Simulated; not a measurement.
# Computed properties of BN

BN:
```yaml
crystal:
  lattice:
    - [0.00000, 1.79788, 1.79788]
    - [1.79788, 0.00000, 1.79788]
    - [1.79788, 1.79788, 0.00000]
  atoms:
    - { symbol: B, position: [0.00000, 0.00000, 0.00000] }
    - { symbol: N, position: [0.25000, 0.25000, 0.25000] }
```

Space group F-43m (No. 216), zinc blende; conventional cell a = b = c = 3.596 Å, α = β = γ = 90.00°.

Method: the unnamed program at the HSE06 level (PAW). Geometry: relaxed at this level of theory. Other levels are named where they apply.

**Cell and energy**

* **Volume per atom**: 5.81 Å³
* **Density**: 3.55 g/cm³

**Electronic structure**

- Band gap = 5.80 eV (indirect)
- Valence-band maximum = at Γ
- Conduction-band minimum = at X (3 equivalent valleys)
- Smallest direct gap on the standard path = 10.65 eV

**Mechanics**

Bulk modulus (Birch–Murnaghan fit): 403 GPa
Pressure derivative B′: 3.6

**Charges**

- Bader charges: B +2.24, N -2.24 e

Measured values beside these (the calculation is for a static lattice, so differences also hold thermal and zero-point effects unless the basis says static lattice):

```tsv
quantity	measured	HSE06	basis and source
gap (eV)	6.20	5.80	room temperature; 300 K; as given in arXiv:1206.3780
a (Å)	3.593	3.596	static lattice; 0 K; corrected for zero-point motion; as given in Tamar Goldzak, Xiao Wang, Hong-Zhou Ye et al., The Journal of Chemical Physics (2022), arXiv:2208.04865
B₀ (GPa)	410	403	static lattice; 0 K; 0 K value with the zero-point phonon effect removed; as given in Daniel Mejia-Rodriguez, S. B. Trickey, Physical review. B. (2018), arXiv:1807.09216
```

The HSE06 relaxation kept the symmetry of its start. The hybrid was solved on a coarse mesh, the path and, where they were found, the r²SCAN edge points; its band edges are the extreme levels among these.

Potentials: the earlier of the program's two PAW sets. The files were generated under PBE; for other functionals the program regenerates the frozen cores, and for LDA and PBEsol the local potential too.
